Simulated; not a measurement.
We consider zinc-blende AlAs, described by r²SCANh (plane waves, PAW).

Run with plane-wave cutoff 520 eV, 8×8×8 k mesh, Fermi–Dirac smearing 0.01 eV, scalar-relativistic PAW data made under PBE.

A third-order Birch–Murnaghan fit to the energies gives V0 = 22.767 Å³/atom, B0 = 78.0 GPa, B′ = 4.2.

```
V (Å³/atom)  P (GPa)
-----------  -------
21.614           [?]
22.183           [?]
22.955         -0.63
23.320           [?]
23.889           [?]
```

Task: Estimate the withheld pressures from this fit; the answers are the runs' own values.

Result: 
- 21.614, P (GPa): 4.51
- 22.183, P (GPa): 2.14
- 23.320, P (GPa): -1.78
- 23.889, P (GPa): -3.39

The formula P = (3/2) B0 (x^(7/3) − x^(5/3)) [1 + (3/4)(B′ − 4)(x^(2/3) − 1)] with x = V0/V meets the computed pressures within 0.02 GPa when these rounded values are put in.

Measured, for comparison: bulk modulus 75 GPa (0 K value with the zero-point phonon effect removed; as tabulated in Mejia-Rodriguez and Trickey (2018), arXiv:1807.09216); equilibrium volume per atom 22.53 Å³/atom (static lattice: zero-point anharmonic expansion removed; as tabulated in Mejia-Rodriguez and Trickey (2018), arXiv:1807.09216). Computed (rounded) less measured: bulk modulus +4 %, equilibrium volume per atom +1.1 %.

The computed numbers hold no vibrational or temperature effects.
